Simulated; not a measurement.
# [S4]2-: single points with varied inputs

Aim: run [S4]2- under a spread of inputs, and see what each costs and gives.

Method: the settings change from run to run; program: unnamed code, Gaussian basis.

**1. The geometry**

The geometry comes from an earlier relaxation with PBE0-D4 in a triple-zeta def2 set; it is a stationary point.

4 atoms, charge -2, spin multiplicity 1.

Atoms are counted from 1 here; the program's logs count them from 0.

Bond lengths: S1–S2 2.070 Å, S2–S3 2.067 Å, S3–S4 2.070 Å. Angles: S1–S2–S3 115.3°, S2–S3–S4 115.3°.

**2. B2PLYP/cc-pVDZ**

The input, in.yaml:

```yaml
crystal:
  periodic: [false, false, false]
  atoms:
    - {symbol: S, position_ang: [-1.493909, 0.858412, 1.724243]}
    - {symbol: S, position_ang: [0.398490, 0.722616, 0.895606]}
    - {symbol: S, position_ang: [0.451846, 0.220452, -1.109133]}
    - {symbol: S, position_ang: [0.643572, -1.801480, -1.510716]}
basis:
  gaussian: {orbitals: cc-pVDZ}
total_charge: -2
hamiltonian: {xc: {name: B2PLYP}}
scf: {omitted_lower_state_checks: [starts]}
```

On the command line:

```console
$ dft run in.yaml --threads 4 --pin off --events-out ev --progress --plain --max-ram 3916MiB
```

The log of the run:

```text
Functional definition: B2PLYP
  name "B2PLYP"
  cite "Grimme, J. Chem. Phys. 124, 034108 (2006) doi:10.1063/1.2148954"
  cite "Becke, Phys. Rev. A 38, 3098 (1988) doi:10.1103/PhysRevA.38.3098"
  cite "Lee, Yang & Parr, Phys. Rev. B 37, 785 (1988) doi:10.1103/PhysRevB.37.785"
  parameter a = 0.53
  parameter c = 0.27
  exchange = (1 - a)*b88_x + a*exact_x
  correlation = (1 - c)*lyp_c + c*(mp2_os + mp2_ss)
these checks for a lower state are left out or cut short: starts
781 factors; integrals over basis functions are off by at most 1.2e-3 eV
mean field evaluation 1: about -43314.7737 eV, gradient 4.0e1 eV
mean field evaluation 2: about -43315.0523 eV, gradient 4.0e1 eV
mean field evaluation 4: about -43320.2151 eV, gradient 4.0e0 eV
mean field evaluation 8: about -43320.3048 eV, gradient 4.2e-1 eV
mean field evaluation 16: about -43320.3058 eV, gradient 3.6e-4 eV
mean field -43320.30580473 eV, -1591.9918747657 hartree, gradient 3.1e-6 eV, S^2 0.000000; 0 other end points of the search recorded, 0 dependent functions left out
20 core orbitals not correlated: weight in the atoms' cores, before any rotation towards them, 1.000 or more for the frozen orbitals, at most 0.000 for the correlated occupied ones
reference -43320.30593545 eV, -1591.9918795697 hartree; 13, 13 occupied and 39, 39 virtual orbitals, 781 factors
second order -17.58623624 eV of doubles, -0.00000000 eV of singles
Total energy: -43325.05421923 eV, -1592.1663757803 hartree
Checks for a lower state left out: starts
```

It took 0.65 s on 4 threads of Intel Xeon Platinum 8488C, shared host.

**3. B97/cc-pVDZ**

Options: charge -1, multiplicity 2, atoms shaken by 0.15 Å.

The input, in.yaml:

```yaml
crystal:
  periodic: [false, false, false]
  atoms:
    - {symbol: S, position_ang: [-1.704799, 0.687072, 1.698803]}
    - {symbol: S, position_ang: [0.363568, 0.529852, 0.769565]}
    - {symbol: S, position_ang: [0.640172, 0.266361, -1.155952]}
    - {symbol: S, position_ang: [0.791585, -1.833649, -1.581342]}
basis:
  gaussian: {orbitals: cc-pVDZ}
total_charge: -1
magnetization: {spin_polarized: true, initial_magnetization: 1}
hamiltonian: {xc: {name: B97}}
scf: {omitted_lower_state_checks: [starts]}
```

The command is unchanged.

The log of the run, cut to the lines that bear on the results:

```text
Functional definition: B97
  name "B97"
  cite "Becke, J. Chem. Phys. 107, 8554 (1997) doi:10.1063/1.475007"
[...]
      + integral(e_c_pw_opposite_spin*poly(b97_u_opposite, cos0, cos1, cos2))
[...]
777 factors; integrals over basis functions are off by at most 1.2e-3 eV
[...]
mean field -43336.97884988 eV, -1592.6045978737 hartree, gradient 1.2e-5 eV, S^2 0.772817; 0 other end points of the search recorded, 0 dependent functions left out
reference -43336.97886824 eV, -1592.6045985486 hartree; 33, 32 occupied and 39, 40 virtual orbitals, 777 factors
Total energy: -43336.97886824 eV, -1592.6045985486 hartree
Checks for a lower state left out: starts
```

It took 2.7 s on 4 threads of Intel Xeon Platinum 8488C, shared host.

⟨S²⟩ 0.773.

**4. PBE-QIDH/def2-TZVP**

This run has unrestricted orbitals.

The input, in.yaml:

```yaml
crystal:
  periodic: [false, false, false]
  atoms:
    - {symbol: S, position_ang: [-1.493909, 0.858412, 1.724243]}
    - {symbol: S, position_ang: [0.398490, 0.722616, 0.895606]}
    - {symbol: S, position_ang: [0.451846, 0.220452, -1.109133]}
    - {symbol: S, position_ang: [0.643572, -1.801480, -1.510716]}
basis:
  gaussian: {orbitals: def2-TZVP}
total_charge: -2
magnetization: {spin_polarized: true, initial_magnetization: 0}
hamiltonian: {xc: {name: PBE-QIDH}}
```

Launched as before.

The log of the run, cut to the lines that bear on the results:

```text
Functional definition: PBE-QIDH
  name "PBE-QIDH"
  cite "Brémond, Sancho-García, Pérez-Jiménez & Adamo, J. Chem. Phys. 141, 031101 (2014) doi:10.1063/1.4890314"
  cite "Perdew, Burke & Ernzerhof, Phys. Rev. Lett. 77, 3865 (1996) doi:10.1103/PhysRevLett.77.3865"
[...]
883 factors; integrals over basis functions are off by at most 6.3e-4 eV
[...]
mean field -43310.49917593 eV, -1591.6314878046 hartree, gradient 6.0e-6 eV, S^2 0.000000; 0 other end points of the search recorded, 0 dependent functions left out
20 core orbitals not correlated: weight in the atoms' cores, before any rotation towards them, 1.000 or more for the frozen orbitals, at most 0.000 for the correlated occupied ones
reference -43310.49918529 eV, -1591.6314881488 hartree; 13, 13 occupied and 115, 115 virtual orbitals, 883 factors
second order -21.83683348 eV of doubles, -0.00000000 eV of singles
Total energy: -43317.77812979 eV, -1591.8989844251 hartree
```

Wall time 1.8 s (4 threads of Intel Xeon Platinum 8488C, shared host).

⟨S²⟩ 0.000.

**5. PBE-QIDH/def2-mTZVPP**

Options: density fitting with def2-universal-jkfit, the search for lower states set to light.

Edit in.yaml of step 4 so:

```diff
@@ -8,5 +8,5 @@
 basis:
-  gaussian: {orbitals: def2-TZVP}
+  gaussian: {orbitals: def2-mTZVPP, fitting: {mean_field: def2-universal-jkfit}}
 total_charge: -2
-magnetization: {spin_polarized: true, initial_magnetization: 0}
 hamiltonian: {xc: {name: PBE-QIDH}}
+scf: {lower_state_search: light}
```

The command is unchanged.

The log of the run, cut to the lines that bear on the results:

```text
Functional definition: PBE-QIDH
  name "PBE-QIDH"
  cite "Brémond, Sancho-García, Pérez-Jiménez & Adamo, J. Chem. Phys. 141, 031101 (2014) doi:10.1063/1.4890314"
  cite "Perdew, Burke & Ernzerhof, Phys. Rev. Lett. 77, 3865 (1996) doi:10.1103/PhysRevLett.77.3865"
[...]
512 factors; integrals over basis functions are off by at most 1.3e-1 eV
[...]
mean field -43309.87564594 eV, -1591.6085735002 hartree, gradient 4.2e-6 eV, S^2 0.000000; 0 other end points of the search recorded, 0 dependent functions left out
20 core orbitals not correlated: weight in the atoms' cores, before any rotation towards them, 1.000 or more for the frozen orbitals, at most 0.000 for the correlated occupied ones
reference -43309.87565527 eV, -1591.6085738431 hartree; 13, 13 occupied and 75, 75 virtual orbitals, 512 factors
second order -18.81379139 eV of doubles, -0.00000000 eV of singles
Total energy: -43316.14691907 eV, -1591.8390385368 hartree
```

Run time: 0.6 s. Hardware: 4 threads of Intel Xeon Platinum 8488C, shared host.

**6. All runs side by side**

```
               level  charge  multiplicity  geometry  functions  energy (eV)    time
      B2PLYP/cc-pVDZ      -2             1   relaxed         72   -43325.054  0.65 s
         B97/cc-pVDZ      -1             2    shaken         72   -43336.979   2.7 s
  PBE-QIDH/def2-TZVP      -2             1   relaxed        148   -43317.778   1.8 s
PBE-QIDH/def2-mTZVPP      -2             1   relaxed        108   -43316.147   0.6 s
```

**7. What came out**

| quantity | value |
| --- | --- |
| runs | 4 |
| quickest | PBE-QIDH/def2-mTZVPP, 0.6 s |
| slowest | B97/cc-pVDZ, 2.7 s |
| spread of total energies, same state and geometry | 8.9 eV |

What this shows: B97/cc-pVDZ took 4 times as long as PBE-QIDH/def2-mTZVPP. The jobs differ in tasks and options as well as level. Total energies at one charge and spin differ by 9 eV between levels, so only differences within one level mean anything.

A small anion of this charge may not be bound in the gas phase; the finite basis can hold electrons that would leave.
